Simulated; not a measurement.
# BNH₃ (quartet): correlated methods under varied settings at distance B1–H4 along a hydrogen transfer = 1.194 Å

Aim: run BNH₃ (quartet) at one geometry under a spread of methods and options, and see what each costs and gives.

Program: an electronic-structure code, Gaussian basis. Level of theory: the settings change from run to run. These are calculated values, not measurements.

16 further runs of the same task are left out: 4 for a known fault of the program, 10 that didn't finish, 2 set aside as unsound or not needed.

**1. The geometry**

The geometry derives from fragments relaxed apart (PBE0/def2-TZVP) and kept rigid, so it is no stationary point. A hydrogen atom is moved between rigid fragments.

5 atoms, charge 0, spin multiplicity 4.

Atoms are counted from 1 here; the program's logs count them from 0.

Bond lengths: B1–H2 1.193 Å, B1–H3 1.193 Å, B1–H4 1.193 Å. Angles: H2–B1–H3 120.0°, H2–B1–H4 120.0°, H3–B1–H4 120.0°.

Coordinates:

```xyz
5

B    -1.4378    0.0000    0.0000
H    -2.0346    1.0336    0.0000
H    -2.0346   -1.0336    0.0000
H    -0.2444    0.0000    0.0000
N     1.4202    0.0000    0.0000
```

**2. MRCISD+Q(relaxed)(5,8)/STO-3G**

Contents of in.yaml:

```yaml
crystal:
  periodic: [false, false, false]
  atoms:
    - {symbol: B, position_ang: [-1.437822, 0.000000, 0.000000]}
    - {symbol: H, position_ang: [-2.034555, 1.033571, 0.000000]}
    - {symbol: H, position_ang: [-2.034555, -1.033571, 0.000000]}
    - {symbol: H, position_ang: [-0.244357, 0.000000, 0.000000]}
    - {symbol: N, position_ang: [1.420178, 0.000000, 0.000000]}
basis:
  gaussian: {orbitals: STO-3G}
magnetization: {spin_polarized: false, initial_magnetization: 3}
hamiltonian: {pseudopotentials: {relativity: scalar}}
correlation: {method: fic_mrcisd_q_relaxed, electrons: valence, active_space: {window: {electrons: 5, orbitals: 8}}}
scf: {lower_state_search: light}
```

Started as:

```
> dft run in.yaml --threads 1 --pin off --events-out ev --progress --plain --max-ram 2393MiB
```

The log of the run:

```text
Functional definition: HF
  name "HF"
  cite "Fock, Z. Phys. 61, 126 (1930) doi:10.1007/BF01340294"
  parent pbe
  exchange = exact_x
  correlation = 0
163 factors; integrals over basis functions are off by at most 3.5e-5 eV
mean field evaluation 1: about -2169.4891 eV, gradient 1.3e1 eV
mean field evaluation 2: about -2169.5271 eV, gradient 1.3e1 eV
mean field evaluation 4: about -2171.1850 eV, gradient 9.5e-1 eV
mean field evaluation 8: about -2171.1924 eV, gradient 1.1e-4 eV
mean field -2171.19239562 eV, -79.7898488520 hartree, gradient 5.6e-7 eV, S^2 3.750000; 0 other end points of the search recorded, 0 dependent functions left out
reference -2171.19239562 eV, -79.7898488520 hartree; 9, 6 occupied and 4, 7 virtual orbitals, 163 factors
state -2171.62698532 eV, -79.8058197288 hartree
contracted CI cycle   1: correlation 0.00000000 eV, 0.0000000000 hartree, residual 6.94e0 eV
contracted CI cycle   2: correlation -1.01101960 eV, -0.0371542849 hartree, residual 1.39e0 eV
contracted CI cycle   3: correlation -1.04956179 eV, -0.0385706845 hartree, residual 2.71e-1 eV
contracted CI cycle   4: correlation -1.05113694 eV, -0.0386285700 hartree, residual 8.05e-2 eV
contracted CI cycle   5: correlation -1.05129294 eV, -0.0386343031 hartree, residual 3.24e-2 eV
contracted CI cycle   6: correlation -1.05132092 eV, -0.0386353311 hartree, residual 1.33e-2 eV
contracted CI cycle   7: correlation -1.05132529 eV, -0.0386354917 hartree, residual 4.19e-3 eV
contracted CI cycle   8: correlation -1.05132567 eV, -0.0386355059 hartree, residual 1.35e-3 eV
state -2171.62698532 eV, -79.8058197288 hartree; corrected -2172.70363767 eV, -79.8453859728 hartree
Total energy: -2172.70363767 eV, -79.8453859728 hartree
Relativity: scalar
```

Wall time 1.9 s (1 thread of Arm Neoverse V2, shared host).

From the report: 300 determinants; active occupations 1.98, 1.00, 1.00, 1.00, 0.02, 0.00, 0.00, 0.00.

**3. BCCD on UHF/cc-pVDZ**

Contents of in.yaml:

```yaml
crystal:
  periodic: [false, false, false]
  atoms:
    - {symbol: B, position_ang: [-1.437822, 0.000000, 0.000000]}
    - {symbol: H, position_ang: [-2.034555, 1.033571, 0.000000]}
    - {symbol: H, position_ang: [-2.034555, -1.033571, 0.000000]}
    - {symbol: H, position_ang: [-0.244357, 0.000000, 0.000000]}
    - {symbol: N, position_ang: [1.420178, 0.000000, 0.000000]}
basis:
  gaussian: {orbitals: cc-pVDZ}
magnetization: {spin_polarized: true, initial_magnetization: 3}
correlation: {method: bccd, electrons: outside_noble_gas}
```

Launched as before.

The log of the run (excerpt; [...] marks lines left out):

```text
Functional definition: HF
  name "HF"
  cite "Fock, Z. Phys. 61, 126 (1930) doi:10.1007/BF01340294"
  parent pbe
[...]
397 factors; integrals over basis functions are off by at most 1.6e-3 eV
[...]
mean field -2197.44591290 eV, -80.7546478168 hartree, gradient 2.0e-6 eV, S^2 3.757661; 0 other end points of the search recorded, 0 dependent functions left out
2 core orbitals not correlated: weight in the atoms' cores, before any rotation towards them, 1.000 or more for the frozen orbitals, at most 0.000 for the correlated occupied ones
reference -2197.44591290 eV, -80.7546478168 hartree; 7, 4 occupied and 34, 37 virtual orbitals, 397 factors
second order -4.59368819 eV of doubles, -0.00000000 eV of singles
cycle   1  -5.43103959 eV  change   -8.4e-1 eV  update   5.4e-2
[...]
cycle  10  -5.68698728 eV  change   -8.2e-9 eV  update   8.7e-6
Total energy: -2203.13290019 eV, -80.9636407447 hartree
```

Run time: 0.66 s. Hardware: 1 thread of Arm Neoverse V2, shared host.

From the report: ⟨S²⟩ of the determinant 3.758 (pure quartet: 3.75); correlation -5.6870 eV; largest double amplitude 0.04.

**4. CCSD(T) on ROHF/STO-3G**

in.yaml: that of step 3 with these lines changed.

```diff
@@ -9,4 +9,5 @@
 basis:
-  gaussian: {orbitals: cc-pVDZ}
-magnetization: {spin_polarized: true, initial_magnetization: 3}
-correlation: {method: bccd, electrons: outside_noble_gas}
+  gaussian: {orbitals: STO-3G}
+magnetization: {spin_polarized: false, initial_magnetization: 3}
+correlation: {method: ccsd_t, electrons: valence}
+output: {forces: true}
```

The command is unchanged.

The log of the run (excerpt; [...] marks lines left out):

```text
Functional definition: HF
  name "HF"
  cite "Fock, Z. Phys. 61, 126 (1930) doi:10.1007/BF01340294"
  parent pbe
[...]
163 factors; integrals over basis functions are off by at most 3.5e-5 eV
[...]
mean field -2170.45389632 eV, -79.7627095033 hartree, gradient 5.6e-7 eV, S^2 3.750000; 0 other end points of the search recorded, 0 dependent functions left out
2 core orbitals not correlated: weight in the atoms' cores, before any rotation towards them, 1.000 or more for the frozen orbitals, at most 0.000 for the correlated occupied ones
reference -2170.45389632 eV, -79.7627095033 hartree; 7, 4 occupied and 4, 7 virtual orbitals, 163 factors
second order -1.01654714 eV of doubles, -0.01288970 eV of singles
cycle   1  -1.33828695 eV  change   -3.1e-1 eV  update   4.0e-2
[...]
cycle  10  -1.49384729 eV  change   -3.6e-6 eV  update   2.4e-6
perturbative correction -0.00688506 eV, -0.0002530212 hartree
[...]
Total energy: -2171.95462867 eV, -79.8178603999 hartree
Atom 0 at    -1.437822     0.000000     0.000000 Å, force    -0.608909    -0.000000    -0.000000 eV/Å
Atom 1 at    -2.034555     1.033571     0.000000 Å, force     0.098141    -0.276082    -0.000000 eV/Å
Atom 2 at    -2.034555    -1.033571     0.000000 Å, force     0.098141     0.276082    -0.000000 eV/Å
Atom 3 at    -0.244357     0.000000     0.000000 Å, force    -1.707056    -0.000000    -0.000000 eV/Å
Atom 4 at     1.420178     0.000000     0.000000 Å, force     2.119683     0.000000     0.000000 eV/Å
Dipole moment:     0.036392    -0.000000     0.000000 e Å
```

Wall time 0.24 s (1 thread of Arm Neoverse V2, shared host).

From the report: correlation -1.5007 eV; T1 0.006; largest double amplitude 0.06.

**5. CCSD/6-31G**

in.yaml: that of step 4 with these lines changed.

```diff
@@ -9,5 +9,6 @@
 basis:
-  gaussian: {orbitals: STO-3G}
+  gaussian: {orbitals: 6-31G, fitting: {mean_field: def2-universal-jkfit}}
 magnetization: {spin_polarized: false, initial_magnetization: 3}
-correlation: {method: ccsd_t, electrons: valence}
-output: {forces: true}
+hamiltonian: {xc: {name: PBE0}}
+correlation: {method: ccsd, electrons: all}
+scf: {omitted_lower_state_checks: [cluster_reference]}
```

Launched as before.

The log of the run (excerpt; [...] marks lines left out):

```text
Functional definition: PBE0
  name "PBE0"
  cite "Adamo & Barone, J. Chem. Phys. 110, 6158 (1999) doi:10.1063/1.478522"
  cite "Perdew, Burke & Ernzerhof, Phys. Rev. Lett. 77, 3865 (1996) doi:10.1103/PhysRevLett.77.3865"
  parent pbe
[...]
206 factors; integrals over basis functions are off by at most 4.9e-2 eV
[...]
mean field -2205.71350005 eV, -81.0584760407 hartree, gradient 3.0e-6 eV, S^2 3.750000; 0 other end points of the search recorded, 0 dependent functions left out
reference -2196.58588910 eV, -80.7230425250 hartree; 9, 6 occupied and 15, 18 virtual orbitals, 206 factors
second order -2.49706012 eV of doubles, -0.21520598 eV of singles
cycle   1  -3.16530997 eV  change   -4.5e-1 eV  update   4.5e-2
[...]
cycle   9  -3.34592725 eV  change    3.3e-6 eV  update   9.3e-6
Total energy: -2199.93181635 eV, -80.8460030836 hartree
Checks for a lower state left out: cluster_reference
```

Wall time 0.6 s (1 thread of Arm Neoverse V2, shared host).

From the report: correlation -3.3459 eV; T1 0.015; largest double amplitude 0.04. The orbitals are Kohn-Sham ones, so correlation energy and T1 don't compare with those on Hartree-Fock orbitals.

**6. BCCD/cc-pVDZ**

Contents of in.yaml:

```yaml
crystal:
  periodic: [false, false, false]
  atoms:
    - {symbol: B, position_ang: [-1.437822, 0.000000, 0.000000]}
    - {symbol: H, position_ang: [-2.034555, 1.033571, 0.000000]}
    - {symbol: H, position_ang: [-2.034555, -1.033571, 0.000000]}
    - {symbol: H, position_ang: [-0.244357, 0.000000, 0.000000]}
    - {symbol: N, position_ang: [1.420178, 0.000000, 0.000000]}
basis:
  gaussian: {orbitals: cc-pVDZ}
magnetization: {spin_polarized: true, initial_magnetization: 3}
hamiltonian: {xc: {name: B3LYP}}
correlation: {method: bccd, electrons: outside_noble_gas}
scf: {lower_state_search: off}
output: {forces: true}
```

Launched as before.

The log of the run (excerpt; [...] marks lines left out):

```text
Functional definition: B3LYP
  name "B3LYP"
  cite "Stephens, Devlin, Chabalowski & Frisch, J. Phys. Chem. 98, 11623 (1994) doi:10.1021/j100096a001"
  cite "Becke, Phys. Rev. A 38, 3098 (1988) doi:10.1103/PhysRevA.38.3098"
  cite "Lee, Yang & Parr, Phys. Rev. B 37, 785 (1988) doi:10.1103/PhysRevB.37.785"
  cite "Vosko, Wilk & Nusair, Can. J. Phys. 58, 1200 (1980) doi:10.1139/p80-159"
[...]
397 factors; integrals over basis functions are off by at most 1.6e-3 eV
[...]
mean field -2209.18769025 eV, -81.1861501756 hartree, gradient 2.5e-6 eV, S^2 3.753845; 0 other end points of the search recorded, 0 dependent functions left out
2 core orbitals not correlated: weight in the atoms' cores, before any rotation towards them, 1.000 or more for the frozen orbitals, at most 0.000 for the correlated occupied ones
reference -2197.16997547 eV, -80.7445073032 hartree; 7, 4 occupied and 34, 37 virtual orbitals, 397 factors
second order -4.75214422 eV of doubles, -0.16420358 eV of singles
cycle   1  -5.69393922 eV  change   -7.8e-1 eV  update   5.1e-2
[...]
cycle  12  -5.93476244 eV  change   -2.2e-7 eV  update   1.0e-6
[...]
Total energy: -2203.10473791 eV, -80.9626058001 hartree
Atom 0 at    -1.437822     0.000000     0.000000 Å, force    -0.415811     0.000000    -0.000000 eV/Å
Atom 1 at    -2.034555     1.033571     0.000000 Å, force    -0.220866     0.324364    -0.000000 eV/Å
Atom 2 at    -2.034555    -1.033571     0.000000 Å, force    -0.220866    -0.324365    -0.000000 eV/Å
Atom 3 at    -0.244357     0.000000     0.000000 Å, force    -0.854543     0.000000    -0.000000 eV/Å
Atom 4 at     1.420178     0.000000     0.000000 Å, force     1.712087    -0.000000    -0.000000 eV/Å
Dipole moment:    -0.002643     0.000000     0.000000 e Å
Checks for a lower state left out: starts, cluster_reference, orbital_swaps, neighbouring_geometries, increment
```

Run time: 3.4 s. Hardware: 1 thread of Arm Neoverse V2, shared host.

From the report: ⟨S²⟩ of the determinant 3.754 (pure quartet: 3.75); correlation -5.9348 eV; largest double amplitude 0.04.

**7. MP2 on UHF/cc-pVDZ**

in.yaml: that of step 6 with these lines changed.

```diff
@@ -11,4 +11,3 @@
 magnetization: {spin_polarized: true, initial_magnetization: 3}
-hamiltonian: {xc: {name: B3LYP}}
-correlation: {method: bccd, electrons: outside_noble_gas}
+correlation: {method: mp2, electrons: outside_noble_gas}
 scf: {lower_state_search: off}
```

Launched as before.

The log of the run (excerpt; [...] marks lines left out):

```text
Functional definition: HF
  name "HF"
  cite "Fock, Z. Phys. 61, 126 (1930) doi:10.1007/BF01340294"
  parent pbe
[...]
397 factors; integrals over basis functions are off by at most 1.6e-3 eV
[...]
mean field -2197.44591290 eV, -80.7546478168 hartree, gradient 2.0e-6 eV, S^2 3.757661; 0 other end points of the search recorded, 0 dependent functions left out
2 core orbitals not correlated: weight in the atoms' cores, before any rotation towards them, 1.000 or more for the frozen orbitals, at most 0.000 for the correlated occupied ones
reference -2197.44591290 eV, -80.7546478168 hartree; 7, 4 occupied and 34, 37 virtual orbitals, 397 factors
second order -4.59368819 eV of doubles, -0.00000000 eV of singles
[...]
Total energy: -2202.03960109 eV, -80.9234627440 hartree
Atom 0 at    -1.437822     0.000000     0.000000 Å, force    -0.420496     0.000000    -0.000000 eV/Å
Atom 1 at    -2.034555     1.033571     0.000000 Å, force    -0.178613     0.249199     0.000000 eV/Å
Atom 2 at    -2.034555    -1.033571     0.000000 Å, force    -0.178613    -0.249199     0.000000 eV/Å
Atom 3 at    -0.244357     0.000000     0.000000 Å, force    -0.949902    -0.000000     0.000000 eV/Å
Atom 4 at     1.420178     0.000000     0.000000 Å, force     1.727625    -0.000000    -0.000000 eV/Å
Dipole moment:    -0.001509     0.000000    -0.000000 e Å
Checks for a lower state left out: starts, cluster_reference, orbital_swaps, neighbouring_geometries, increment
```

Run time: 0.33 s. Hardware: 1 thread of Arm Neoverse V2, shared host.

From the report: ⟨S²⟩ of the determinant 3.758 (pure quartet: 3.75).

**8. CCSD(T) on UHF/6-31G**

in.yaml: that of step 7 with these lines changed.

```diff
@@ -9,6 +9,5 @@
 basis:
-  gaussian: {orbitals: cc-pVDZ}
+  gaussian: {orbitals: 6-31G}
 magnetization: {spin_polarized: true, initial_magnetization: 3}
-correlation: {method: mp2, electrons: outside_noble_gas}
-scf: {lower_state_search: off}
-output: {forces: true}
+correlation: {method: ccsd_t, electrons: valence}
+accuracy: high
```

Same command.

The log of the run (excerpt; [...] marks lines left out):

```text
Functional definition: HF
  name "HF"
  cite "Fock, Z. Phys. 61, 126 (1930) doi:10.1007/BF01340294"
  parent pbe
[...]
579 factors; integrals over basis functions are off by at most 3.4e-9 eV
[...]
mean field -2196.89571071 eV, -80.7344282590 hartree, gradient 4.1e-8 eV, S^2 3.757780; 0 other end points of the search recorded, 0 dependent functions left out
2 core orbitals not correlated: weight in the atoms' cores, before any rotation towards them, 1.000 or more for the frozen orbitals, at most 0.000 for the correlated occupied ones
reference -2196.89571071 eV, -80.7344282590 hartree; 7, 4 occupied and 15, 18 virtual orbitals, 579 factors
second order -2.30989313 eV of doubles, -0.00000000 eV of singles
cycle   1  -2.78700219 eV  change   -4.8e-1 eV  update   4.7e-2
[...]
cycle  21  -2.98679300 eV  change  -8.9e-10 eV  update   1.3e-9
perturbative correction -0.03475467 eV, -0.0012772105 hartree
Total energy: -2199.91725837 eV, -80.8454680876 hartree
```

It took 0.48 s on 1 thread of Arm Neoverse V2, shared host.

From the report: ⟨S²⟩ of the determinant 3.758 (pure quartet: 3.75); correlation -3.0215 eV; T1 0.009; largest double amplitude 0.04.

**9. The runs in one table**

Where basis and cores are those of an earlier UCCSDT(Q)/cc-pVDZ run (-2203.2300 eV), and the state is the same kind, the miss against it is given.

| level | correlated | functions | energy (eV) | from UCCSDT(Q) (meV) | time |
| --- | --- | --- | --- | --- | --- |
| MRCISD+Q(relaxed)(5,8)/STO-3G (relativity set) | valence | 13 | -2172.7036 |  | 1.9 s |
| BCCD on UHF/cc-pVDZ | outside noble gas | 43 | -2203.1329 | 97.1 | 0.66 s |
| CCSD(T) on ROHF/STO-3G | valence | 13 | -2171.9546 |  | 0.24 s |
| CCSD/6-31G (on PBE0 orbitals) | all | 24 | -2199.9318 |  | 0.6 s |
| BCCD/cc-pVDZ (on B3LYP orbitals) | outside noble gas | 43 | -2203.1047 | 125.3 | 3.4 s |
| MP2 on UHF/cc-pVDZ | outside noble gas | 43 | -2202.0396 | 1190.4 | 0.33 s |
| CCSD(T) on UHF/6-31G | valence | 24 | -2199.9173 |  | 0.48 s |

**10. Summary of results**

```
quantity                                    value
    runs                                        7
quickest           CCSD(T) on ROHF/STO-3G, 0.24 s
 slowest  BCCD/cc-pVDZ (on B3LYP orbitals), 3.4 s
```

Total energies in different bases, with other cores or another treatment of relativity can't be set against each other. BCCD/cc-pVDZ (on B3LYP orbitals) took 14 times as long as CCSD(T) on ROHF/STO-3G; the jobs differ in more than the method. Among the correlated runs with a miss given, it spans +97 to +1190 meV. Cores frozen from Kohn-Sham orbitals shift the total energy.
